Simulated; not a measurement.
Mg2Si (fluorite or antifluorite type, Fm-3m), the unnamed program at the PBEsol level (PAW), all energies at zero smearing, with the estimated change up to a 700 eV cutoff added, with one set of potentials and settings (totals compare only within such a set). Cell of 3 atoms (1 Si, 2 Mg): -4446.063 eV.

```
element                reference phase  E (eV/atom)
-------  -----------------------------  -----------
Si          Fd-3m, 2 atoms in the cell    -621.4920
Mg       P6_3/mmc, 2 atoms in the cell   -1912.0511
```

Formation energy per atom, worked out: (-4446.063 − 1×(-621.4920) − 2×(-1912.0511))/3 = -0.156 eV/atom (-15 kJ per mol of atoms), at 0 K, without zero-point energy or fitted corrections.

Measured, for comparison: ΔH_f (eV/atom) -0.27 [room temperature; 298 K; as given in Amanda Wang, Ryan Kingsbury, Matthew McDermott et al., Scientific Reports (2021), doi:10.1038/s41598-021-94550-5] against -0.16. The calculation is for a static lattice.

Symmetry was held in the PBEsol relaxation. The references are the lowest solids computed at this level, not always the standard phases.

Potentials: the later of the program's two PAW sets.
